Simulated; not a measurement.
According to PBE in a plane-wave PAW code, Au in the fcc (Cu type) structure (Fm-3m) relaxes to a = 4.157 Å. Au has 12 nearest neighbours from 2.94 Å (cuboctahedral).

Electronic character: metallic (no gap).

An equation-of-state fit gives a bulk modulus of 139 GPa. The relaxed-ion elastic constants in GPa are C11 = 154, C12 = 133, C44 = 25.0. The elastic constants imply a Debye temperature near 127 K.

Measured, for comparison: a (Å) 4.062 [static lattice; 0 K; as given in Daniel Mejia-Rodriguez, S. B. Trickey, Physical review. B. (2018), arXiv:1807.09216] against 4.157; B₀ (GPa) 182 [static lattice; 0 K; as given in Daniel Mejia-Rodriguez, S. B. Trickey, Physical review. B. (2018), arXiv:1807.09216] against 139; C11 (GPa) 202 [0 K or low temperature; 0 K; as given in Cristiano Malica, Andrea Dal Corso, Journal of Physics Condensed Matter (2021), arXiv:2109.00459] against 154. The calculation is for a static lattice.

The PBE relaxation kept the symmetry of its start. As this level gives no gap, shear constants depend on the k-mesh and smearing (Fermi–Dirac, 0.1 eV here). Scalar-relativistic: spin–orbit coupling is off unless named, which matters more the heavier the elements.

Potentials: the later of the program's two PAW sets.
